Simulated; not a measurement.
**AlCN (singlet): PBE, BLYP, r2SCAN, PBE0, B3LYP, wB97M-V, B2PLYP over vertical spin and charge gaps and displaced geometries, cc-pVDZ**

How well do these functionals follow the top wave-function level for AlCN (singlet) over vertical spin and charge gaps and displaced geometries?

The runs use an electronic-structure code, Gaussian basis; cc-pVDZ, all electrons in the functionals, frozen cores in the correlation of double hybrids and RPA.

To be run: PBE, BLYP, r2SCAN, PBE0, B3LYP, wB97M-V, B2PLYP, at charge 0, singlet; charge 0, triplet; charge 1, doublet; displaced geometry v1; displaced geometry v2 (not every functional at every point).

22 further runs of the same task are left out: 4 for a known fault of the program, 7 that didn't finish, 11 set aside as unsound or not needed.

## Step 1: The system

The geometry is a PBE0/def2-TZVP stationary point (not a proven minimum).

3 atoms, charge 0, spin multiplicity 1.

Atoms are counted from 1 here; the program's logs count them from 0.

Bond lengths: Al1–C2 2.025 Å, C2–N3 1.157 Å. Angles: Al1–C2–N3 180.0°.

No dispersion term is added; wB97M-V holds VV10 nonlocal correlation. B3LYP takes the VWN-RPA correlation.

The geometry shown and the zero of energy belong to the point charge 0, singlet. The yardstick, RCCSDT(Q), and other wave-function levels (R restricted, U unrestricted, valence and pair active spaces) come from earlier runs.

## Step 2: PBE, charge 0, singlet

Input file in.yaml:

```yaml
crystal:
  periodic: [false, false, false]
  atoms:
    - {symbol: Al, position_ang: [0.000000, 0.000000, 1.735900]}
    - {symbol: C, position_ang: [0.000000, 0.000000, -0.289400]}
    - {symbol: N, position_ang: [0.000000, 0.000000, -1.446500]}
basis:
  gaussian: {orbitals: cc-pVDZ}
hamiltonian: {xc: {name: PBE}}
output: {orbitals: {seedname: orbitals}}
```

Launch:

```console
$ dft run in.yaml --threads 1 --pin off --events-out ev --progress --plain --max-ram 2393MiB
```

The log of the run (excerpt; [...] marks lines left out):

```text
Functional definition: PBE
  name "PBE"
  cite "Perdew, Burke & Ernzerhof, Phys. Rev. Lett. 77, 3865 (1996) doi:10.1103/PhysRevLett.77.3865"
  parent pbe
[...]
453 factors; integrals over basis functions are off by at most 8.8e-4 eV
[...]
mean field -9116.04996740 eV, -335.0086572212 hartree, gradient 2.7e-5 eV, S^2 0.000000; 0 other end points of the search recorded, 0 dependent functions left out
reference -9116.04999491 eV, -335.0086582325 hartree; 13, 13 occupied and 33, 33 virtual orbitals, 453 factors
Total energy: -9116.04999491 eV, -335.0086582325 hartree
```

Run time: 3 s. Hardware: 1 thread of Intel Xeon at 2.50GHz, shared host.

## Step 3: PBE, charge 0, triplet

Changes to in.yaml since step 2:

```diff
@@ -8,2 +8,3 @@
   gaussian: {orbitals: cc-pVDZ}
+magnetization: {spin_polarized: true, initial_magnetization: 2}
 hamiltonian: {xc: {name: PBE}}
```

The command is unchanged.

The log of the run (excerpt; [...] marks lines left out):

```text
Functional definition: PBE
  name "PBE"
  cite "Perdew, Burke & Ernzerhof, Phys. Rev. Lett. 77, 3865 (1996) doi:10.1103/PhysRevLett.77.3865"
  parent pbe
[...]
453 factors; integrals over basis functions are off by at most 8.8e-4 eV
[...]
mean field -9113.84778342 eV, -334.9277284527 hartree, gradient 2.0e-5 eV, S^2 2.001435; 8 other end points of the search recorded, 0 dependent functions left out
reference -9113.84781415 eV, -334.9277295822 hartree; 14, 12 occupied and 32, 34 virtual orbitals, 453 factors
Total energy: -9113.84781415 eV, -334.9277295822 hartree
```

Run time: 19 s. Hardware: 1 thread of Intel Xeon at 2.50GHz, shared host.

From the report: ⟨S²⟩ of the determinant 2.001 (pure triplet: 2.00).

From charge 0, singlet: +2.202 eV.

## Step 4: PBE, charge 1, doublet

Changes to in.yaml since step 3:

```diff
@@ -8,3 +8,4 @@
   gaussian: {orbitals: cc-pVDZ}
-magnetization: {spin_polarized: true, initial_magnetization: 2}
+total_charge: 1
+magnetization: {spin_polarized: true, initial_magnetization: 1}
 hamiltonian: {xc: {name: PBE}}
```

Same command.

The log of the run (excerpt; [...] marks lines left out):

```text
Functional definition: PBE
  name "PBE"
  cite "Perdew, Burke & Ernzerhof, Phys. Rev. Lett. 77, 3865 (1996) doi:10.1103/PhysRevLett.77.3865"
  parent pbe
[...]
453 factors; integrals over basis functions are off by at most 8.8e-4 eV
[...]
mean field -9106.81549948 eV, -334.6692967847 hartree, gradient 7.7e-5 eV, S^2 0.752487; 6 other end points of the search recorded, 0 dependent functions left out
reference -9106.81552975 eV, -334.6692978970 hartree; 13, 12 occupied and 33, 34 virtual orbitals, 453 factors
Total energy: -9106.81552975 eV, -334.6692978970 hartree
```

It took 18 s on 1 thread of Intel Xeon at 2.50GHz, shared host.

From the report: ⟨S²⟩ of the determinant 0.752 (pure doublet: 0.75).

From charge 0, singlet: +9.234 eV.

## Step 5: PBE, displaced geometry v1

Input file in.yaml:

```yaml
crystal:
  periodic: [false, false, false]
  atoms:
    - {symbol: Al, position_ang: [-0.015433, -0.009008, 1.757540]}
    - {symbol: C, position_ang: [-0.016266, -0.025151, -0.278913]}
    - {symbol: N, position_ang: [0.031698, 0.034159, -1.478627]}
basis:
  gaussian: {orbitals: cc-pVDZ}
magnetization: {spin_polarized: true, initial_magnetization: 0}
hamiltonian: {xc: {name: PBE}}
output: {orbitals: {seedname: orbitals}}
```

Same command.

The log of the run (excerpt; [...] marks lines left out):

```text
Functional definition: PBE
  name "PBE"
  cite "Perdew, Burke & Ernzerhof, Phys. Rev. Lett. 77, 3865 (1996) doi:10.1103/PhysRevLett.77.3865"
  parent pbe
[...]
453 factors; integrals over basis functions are off by at most 9.7e-4 eV
[...]
mean field -9116.06910845 eV, -335.0093606418 hartree, gradient 6.1e-5 eV, S^2 0.000000; 1 other end points of the search recorded, 0 dependent functions left out
reference -9116.06913591 eV, -335.0093616512 hartree; 13, 13 occupied and 33, 33 virtual orbitals, 453 factors
Total energy: -9116.06913591 eV, -335.0093616512 hartree
```

Run time: 5.5 s. Hardware: 1 thread of Intel Xeon at 2.50GHz, shared host.

From the report: ⟨S²⟩ of the determinant 0.000 (pure singlet: 0.00).

From charge 0, singlet: -0.019 eV.

## Step 6: PBE, displaced geometry v2

Input file in.yaml:

```yaml
crystal:
  periodic: [false, false, false]
  atoms:
    - {symbol: Al, position_ang: [0.084376, 0.005225, 1.730898]}
    - {symbol: C, position_ang: [-0.080498, 0.013599, -0.282809]}
    - {symbol: N, position_ang: [-0.003878, -0.018825, -1.448089]}
basis:
  gaussian: {orbitals: cc-pVDZ}
hamiltonian: {xc: {name: PBE}}
output: {orbitals: {seedname: orbitals}}
```

Same command.

The log of the run (excerpt; [...] marks lines left out):

```text
Functional definition: PBE
  name "PBE"
  cite "Perdew, Burke & Ernzerhof, Phys. Rev. Lett. 77, 3865 (1996) doi:10.1103/PhysRevLett.77.3865"
  parent pbe
[...]
453 factors; integrals over basis functions are off by at most 8.9e-4 eV
[...]
mean field -9116.07061849 eV, -335.0094161349 hartree, gradient 1.1e-5 eV, S^2 0.000000; 0 other end points of the search recorded, 0 dependent functions left out
reference -9116.07064568 eV, -335.0094171341 hartree; 13, 13 occupied and 33, 33 virtual orbitals, 453 factors
Total energy: -9116.07064568 eV, -335.0094171341 hartree
```

Run time: 4.1 s. Hardware: 1 thread of Intel Xeon at 2.50GHz, shared host.

From charge 0, singlet: -0.021 eV.

## Step 7: BLYP, charge 0, singlet

Input file in.yaml:

```yaml
crystal:
  periodic: [false, false, false]
  atoms:
    - {symbol: Al, position_ang: [0.000000, 0.000000, 1.735900]}
    - {symbol: C, position_ang: [0.000000, 0.000000, -0.289400]}
    - {symbol: N, position_ang: [0.000000, 0.000000, -1.446500]}
basis:
  gaussian: {orbitals: cc-pVDZ}
hamiltonian: {xc: {name: BLYP}}
```

The command is unchanged.

The log of the run (excerpt; [...] marks lines left out):

```text
Functional definition: BLYP
  name "BLYP"
  cite "Becke, Phys. Rev. A 38, 3098 (1988) doi:10.1103/PhysRevA.38.3098"
  cite "Lee, Yang & Parr, Phys. Rev. B 37, 785 (1988) doi:10.1103/PhysRevB.37.785"
[...]
453 factors; integrals over basis functions are off by at most 8.8e-4 eV
[...]
mean field -9122.50536393 eV, -335.2458886681 hartree, gradient 9.5e-6 eV, S^2 0.000000; 0 other end points of the search recorded, 0 dependent functions left out
reference -9122.50561112 eV, -335.2458977522 hartree; 13, 13 occupied and 33, 33 virtual orbitals, 453 factors
Total energy: -9122.50561112 eV, -335.2458977522 hartree
```

It took 4 s on 1 thread of Intel Xeon at 2.50GHz, shared host.

## Step 8: BLYP, charge 1, doublet

Changes to in.yaml since step 7:

```diff
@@ -8,2 +8,4 @@
   gaussian: {orbitals: cc-pVDZ}
+total_charge: 1
+magnetization: {spin_polarized: true, initial_magnetization: 1}
 hamiltonian: {xc: {name: BLYP}}
```

Launched as before.

The log of the run (excerpt; [...] marks lines left out):

```text
Functional definition: BLYP
  name "BLYP"
  cite "Becke, Phys. Rev. A 38, 3098 (1988) doi:10.1103/PhysRevA.38.3098"
  cite "Lee, Yang & Parr, Phys. Rev. B 37, 785 (1988) doi:10.1103/PhysRevB.37.785"
[...]
453 factors; integrals over basis functions are off by at most 8.8e-4 eV
[...]
mean field -9113.32327668 eV, -334.9084531857 hartree, gradient 1.1e-5 eV, S^2 0.752187; 6 other end points of the search recorded, 0 dependent functions left out
reference -9113.32351966 eV, -334.9084621150 hartree; 13, 12 occupied and 33, 34 virtual orbitals, 453 factors
Total energy: -9113.32351966 eV, -334.9084621150 hartree
```

Run time: 18 s. Hardware: 1 thread of Intel Xeon at 2.50GHz, shared host.

From the report: ⟨S²⟩ of the determinant 0.752 (pure doublet: 0.75).

From charge 0, singlet: +9.182 eV.

## Step 9: r2SCAN, charge 0, singlet

Changes to in.yaml since step 8:

```diff
@@ -8,4 +8,3 @@
   gaussian: {orbitals: cc-pVDZ}
-total_charge: 1
-magnetization: {spin_polarized: true, initial_magnetization: 1}
-hamiltonian: {xc: {name: BLYP}}
+hamiltonian: {xc: {name: r2SCAN}}
+output: {forces: true}
```

Launched as before.

The log of the run (excerpt; [...] marks lines left out):

```text
Functional definition: r2SCAN
  name "r2SCAN"
  cite "Furness, Kaplan, Ning, Perdew & Sun, J. Phys. Chem. Lett. 11, 8208 (2020) doi:10.1021/acs.jpclett.0c02405"
  cite "Furness, Kaplan, Ning, Perdew & Sun, J. Phys. Chem. Lett. 11, 9248 (2020) doi:10.1021/acs.jpclett.0c03077"
  parent r2scan
[...]
453 factors; integrals over basis functions are off by at most 8.8e-4 eV
[...]
reference -9120.42728719 eV, -335.1695207566 hartree; 13, 13 occupied and 33, 33 virtual orbitals, 453 factors
Total energy: -9120.42728719 eV, -335.1695207566 hartree
Atom 0 at     0.000000     0.000000     1.735900 Å, force     0.000000     0.000000     0.206004 eV/Å
Atom 1 at     0.000000     0.000000    -0.289400 Å, force     0.000000     0.000000     1.855781 eV/Å
Atom 2 at     0.000000     0.000000    -1.446500 Å, force    -0.000000    -0.000000    -2.061785 eV/Å
Dipole moment:     0.000000    -0.000000     0.604254 e Å
```

It took 8.2 s on 1 thread of Intel Xeon at 2.50GHz, shared host.

## Step 10: r2SCAN, charge 0, triplet

Changes to in.yaml since step 9:

```diff
@@ -8,3 +8,3 @@
   gaussian: {orbitals: cc-pVDZ}
+magnetization: {spin_polarized: true, initial_magnetization: 2}
 hamiltonian: {xc: {name: r2SCAN}}
-output: {forces: true}
```

Launched as before.

The log of the run (excerpt; [...] marks lines left out):

```text
Functional definition: r2SCAN
  name "r2SCAN"
  cite "Furness, Kaplan, Ning, Perdew & Sun, J. Phys. Chem. Lett. 11, 8208 (2020) doi:10.1021/acs.jpclett.0c02405"
  cite "Furness, Kaplan, Ning, Perdew & Sun, J. Phys. Chem. Lett. 11, 9248 (2020) doi:10.1021/acs.jpclett.0c03077"
  parent r2scan
[...]
453 factors; integrals over basis functions are off by at most 8.8e-4 eV
[...]
mean field -9118.44084648 eV, -335.0965204068 hartree, gradient 8.2e-5 eV, S^2 2.002715; 1 other end points of the search recorded, 0 dependent functions left out
reference -9118.44085806 eV, -335.0965208326 hartree; 14, 12 occupied and 32, 34 virtual orbitals, 453 factors
Total energy: -9118.44085806 eV, -335.0965208326 hartree
```

It took 12 s on 1 thread of Intel Xeon at 2.50GHz, shared host.

From the report: ⟨S²⟩ of the determinant 2.003 (pure triplet: 2.00).

From charge 0, singlet: +1.986 eV.

## Step 11: r2SCAN, charge 1, doublet

Changes to in.yaml since step 10:

```diff
@@ -8,3 +8,4 @@
   gaussian: {orbitals: cc-pVDZ}
-magnetization: {spin_polarized: true, initial_magnetization: 2}
+total_charge: 1
+magnetization: {spin_polarized: true, initial_magnetization: 1}
 hamiltonian: {xc: {name: r2SCAN}}
```

Same command.

The log of the run (excerpt; [...] marks lines left out):

```text
Functional definition: r2SCAN
  name "r2SCAN"
  cite "Furness, Kaplan, Ning, Perdew & Sun, J. Phys. Chem. Lett. 11, 8208 (2020) doi:10.1021/acs.jpclett.0c02405"
  cite "Furness, Kaplan, Ning, Perdew & Sun, J. Phys. Chem. Lett. 11, 9248 (2020) doi:10.1021/acs.jpclett.0c03077"
  parent r2scan
[...]
453 factors; integrals over basis functions are off by at most 8.8e-4 eV
[...]
mean field -9111.22510229 eV, -334.8313466990 hartree, gradient 3.4e-5 eV, S^2 0.755484; 2 other end points of the search recorded, 0 dependent functions left out
reference -9111.22511388 eV, -334.8313471248 hartree; 13, 12 occupied and 33, 34 virtual orbitals, 453 factors
Total energy: -9111.22511388 eV, -334.8313471248 hartree
```

Run time: 15 s. Hardware: 1 thread of Intel Xeon at 2.50GHz, shared host.

From the report: ⟨S²⟩ of the determinant 0.755 (pure doublet: 0.75).

From charge 0, singlet: +9.202 eV.

## Step 12: r2SCAN, displaced geometry v1

Input file in.yaml:

```yaml
crystal:
  periodic: [false, false, false]
  atoms:
    - {symbol: Al, position_ang: [-0.015433, -0.009008, 1.757540]}
    - {symbol: C, position_ang: [-0.016266, -0.025151, -0.278913]}
    - {symbol: N, position_ang: [0.031698, 0.034159, -1.478627]}
basis:
  gaussian: {orbitals: cc-pVDZ}
magnetization: {spin_polarized: true, initial_magnetization: 0}
hamiltonian: {xc: {name: r2SCAN}}
```

The command is unchanged.

The log of the run (excerpt; [...] marks lines left out):

```text
Functional definition: r2SCAN
  name "r2SCAN"
  cite "Furness, Kaplan, Ning, Perdew & Sun, J. Phys. Chem. Lett. 11, 8208 (2020) doi:10.1021/acs.jpclett.0c02405"
  cite "Furness, Kaplan, Ning, Perdew & Sun, J. Phys. Chem. Lett. 11, 9248 (2020) doi:10.1021/acs.jpclett.0c03077"
  parent r2scan
[...]
453 factors; integrals over basis functions are off by at most 9.7e-4 eV
[...]
mean field -9120.40390276 eV, -335.1686613945 hartree, gradient 4.0e-5 eV, S^2 0.000000; 1 other end points of the search recorded, 0 dependent functions left out
reference -9120.40391257 eV, -335.1686617553 hartree; 13, 13 occupied and 33, 33 virtual orbitals, 453 factors
Total energy: -9120.40391257 eV, -335.1686617553 hartree
```

Wall time 10 s (1 thread of Intel Xeon at 2.50GHz, shared host).

From the report: ⟨S²⟩ of the determinant 0.000 (pure singlet: 0.00).

From charge 0, singlet: +0.023 eV.

## Step 13: r2SCAN, displaced geometry v2

Input file in.yaml:

```yaml
crystal:
  periodic: [false, false, false]
  atoms:
    - {symbol: Al, position_ang: [0.084376, 0.005225, 1.730898]}
    - {symbol: C, position_ang: [-0.080498, 0.013599, -0.282809]}
    - {symbol: N, position_ang: [-0.003878, -0.018825, -1.448089]}
basis:
  gaussian: {orbitals: cc-pVDZ}
hamiltonian: {xc: {name: r2SCAN}}
output: {forces: true}
```

Same command.

The log of the run (excerpt; [...] marks lines left out):

```text
Functional definition: r2SCAN
  name "r2SCAN"
  cite "Furness, Kaplan, Ning, Perdew & Sun, J. Phys. Chem. Lett. 11, 8208 (2020) doi:10.1021/acs.jpclett.0c02405"
  cite "Furness, Kaplan, Ning, Perdew & Sun, J. Phys. Chem. Lett. 11, 9248 (2020) doi:10.1021/acs.jpclett.0c03077"
  parent r2scan
[...]
453 factors; integrals over basis functions are off by at most 8.9e-4 eV
[...]
reference -9120.43859152 eV, -335.1699361830 hartree; 13, 13 occupied and 33, 33 virtual orbitals, 453 factors
Total energy: -9120.43859152 eV, -335.1699361830 hartree
Atom 0 at     0.084376     0.005225     1.730898 Å, force     0.003091     0.002802     0.255637 eV/Å
Atom 1 at    -0.080498     0.013599    -0.282809 Å, force    -0.018784     0.010207     0.451918 eV/Å
Atom 2 at    -0.003878    -0.018825    -1.448089 Å, force     0.015693    -0.013008    -0.707555 eV/Å
Dipole moment:    -0.004074     0.009022     0.599355 e Å
```

It took 8.1 s on 1 thread of Intel Xeon at 2.50GHz, shared host.

From charge 0, singlet: -0.011 eV.

## Step 14: PBE0, charge 0, singlet

Input file in.yaml:

```yaml
crystal:
  periodic: [false, false, false]
  atoms:
    - {symbol: Al, position_ang: [0.000000, 0.000000, 1.735900]}
    - {symbol: C, position_ang: [0.000000, 0.000000, -0.289400]}
    - {symbol: N, position_ang: [0.000000, 0.000000, -1.446500]}
basis:
  gaussian: {orbitals: cc-pVDZ}
hamiltonian: {xc: {name: PBE0}}
output: {forces: true, orbitals: {seedname: orbitals}}
```

Launched as before.

The log of the run (excerpt; [...] marks lines left out):

```text
Functional definition: PBE0
  name "PBE0"
  cite "Adamo & Barone, J. Chem. Phys. 110, 6158 (1999) doi:10.1063/1.478522"
  cite "Perdew, Burke & Ernzerhof, Phys. Rev. Lett. 77, 3865 (1996) doi:10.1103/PhysRevLett.77.3865"
  parent pbe
[...]
453 factors; integrals over basis functions are off by at most 8.8e-4 eV
[...]
reference -9116.62764062 eV, -335.0298863205 hartree; 13, 13 occupied and 33, 33 virtual orbitals, 453 factors
Total energy: -9116.62764062 eV, -335.0298863205 hartree
Atom 0 at     0.000000     0.000000     1.735900 Å, force     0.000000     0.000000     0.232035 eV/Å
Atom 1 at     0.000000     0.000000    -0.289400 Å, force    -0.000000     0.000000     1.158132 eV/Å
Atom 2 at     0.000000     0.000000    -1.446500 Å, force     0.000000    -0.000000    -1.390167 eV/Å
Dipole moment:     0.000000    -0.000000     0.635043 e Å
```

Run time: 4.8 s. Hardware: 1 thread of Intel Xeon at 2.50GHz, shared host.

Orbitals, density, ELF and potential are computed afterwards from the orbital file.

Frontier orbitals at PBE0/cc-pVDZ, with the share of their density that lies nearest to each atom:

```
orbital  energy (eV)                    lies on
   HOMO        -7.13          Al1 81 %; C2 15 %
   LUMO        -2.49  Al1 77 %; C2 14 %; N3 9 %
```

ELF in a plane through or near 3 of the atoms.

Values, 10 rows by 14 columns:
```
0.00 0.00 0.00 0.00 0.00 0.00 0.00 0.00 0.00 0.02 0.14 0.10 0.02 0.00
0.00 0.00 0.00 0.00 0.03 0.09 0.12 0.05 0.02 0.18 0.88 0.90 0.57 0.04
0.00 0.00 0.01 0.13 0.26 0.29 0.37 0.27 0.08 0.32 0.97 1.00 0.95 0.28
0.00 0.00 0.23 0.68 0.74 0.60 0.64 0.74 0.41 0.21 0.68 1.00 1.00 0.75
0.00 0.00 0.62 0.93 0.89 0.75 0.46 0.90 0.57 0.49 0.31 0.90 1.00 0.91
0.00 0.01 0.68 0.95 0.76 0.63 0.17 0.87 0.56 0.73 0.61 0.77 1.00 0.92
0.00 0.00 0.45 0.85 0.87 0.74 0.69 0.86 0.55 0.09 0.19 0.98 1.00 0.86
0.00 0.00 0.06 0.39 0.51 0.43 0.52 0.52 0.21 0.37 0.95 1.00 0.99 0.55
0.00 0.00 0.00 0.06 0.16 0.22 0.28 0.17 0.05 0.27 0.96 0.99 0.89 0.17
0.00 0.00 0.00 0.00 0.00 0.01 0.02 0.01 0.01 0.09 0.57 0.51 0.16 0.01
```
The map spans 8.7 Å across and 5.2 Å up, centred on the molecule. Atoms in the plane (x, y in Å): Al1 (1.7, 0.0), C2 (-0.3, 0.0), N3 (-1.4, 0.0).

On the surface of density 0.002 e/bohr³ the electrostatic potential runs from -1.72 V near N3 to 2.34 V near Al1.

## Step 15: PBE0, charge 0, triplet

Changes to in.yaml since step 14:

```diff
@@ -8,3 +8,4 @@
   gaussian: {orbitals: cc-pVDZ}
+magnetization: {spin_polarized: true, initial_magnetization: 2}
 hamiltonian: {xc: {name: PBE0}}
-output: {forces: true, orbitals: {seedname: orbitals}}
+output: {orbitals: {seedname: orbitals}}
```

Same command.

The log of the run (excerpt; [...] marks lines left out):

```text
Functional definition: PBE0
  name "PBE0"
  cite "Adamo & Barone, J. Chem. Phys. 110, 6158 (1999) doi:10.1063/1.478522"
  cite "Perdew, Burke & Ernzerhof, Phys. Rev. Lett. 77, 3865 (1996) doi:10.1103/PhysRevLett.77.3865"
  parent pbe
[...]
453 factors; integrals over basis functions are off by at most 8.8e-4 eV
[...]
mean field -9114.41876928 eV, -334.9487117960 hartree, gradient 5.5e-5 eV, S^2 2.001983; 1 other end points of the search recorded, 0 dependent functions left out
reference -9114.41879246 eV, -334.9487126479 hartree; 14, 12 occupied and 32, 34 virtual orbitals, 453 factors
Total energy: -9114.41879246 eV, -334.9487126479 hartree
```

Wall time 9.1 s (1 thread of Intel Xeon at 2.50GHz, shared host).

From the report: ⟨S²⟩ of the determinant 2.002 (pure triplet: 2.00).

From charge 0, singlet: +2.209 eV.

## Step 16: PBE0, charge 1, doublet

Changes to in.yaml since step 15:

```diff
@@ -8,3 +8,4 @@
   gaussian: {orbitals: cc-pVDZ}
-magnetization: {spin_polarized: true, initial_magnetization: 2}
+total_charge: 1
+magnetization: {spin_polarized: true, initial_magnetization: 1}
 hamiltonian: {xc: {name: PBE0}}
```

Same command.

The log of the run (excerpt; [...] marks lines left out):

```text
Functional definition: PBE0
  name "PBE0"
  cite "Adamo & Barone, J. Chem. Phys. 110, 6158 (1999) doi:10.1063/1.478522"
  cite "Perdew, Burke & Ernzerhof, Phys. Rev. Lett. 77, 3865 (1996) doi:10.1103/PhysRevLett.77.3865"
  parent pbe
[...]
453 factors; integrals over basis functions are off by at most 8.8e-4 eV
[...]
mean field -9107.24930805 eV, -334.6852389555 hartree, gradient 5.3e-5 eV, S^2 0.754693; 2 other end points of the search recorded, 0 dependent functions left out
reference -9107.24933122 eV, -334.6852398072 hartree; 13, 12 occupied and 33, 34 virtual orbitals, 453 factors
Total energy: -9107.24933122 eV, -334.6852398072 hartree
```

Run time: 13 s. Hardware: 1 thread of Intel Xeon at 2.50GHz, shared host.

From the report: ⟨S²⟩ of the determinant 0.755 (pure doublet: 0.75).

From charge 0, singlet: +9.378 eV.

[end of part 1 of 3]
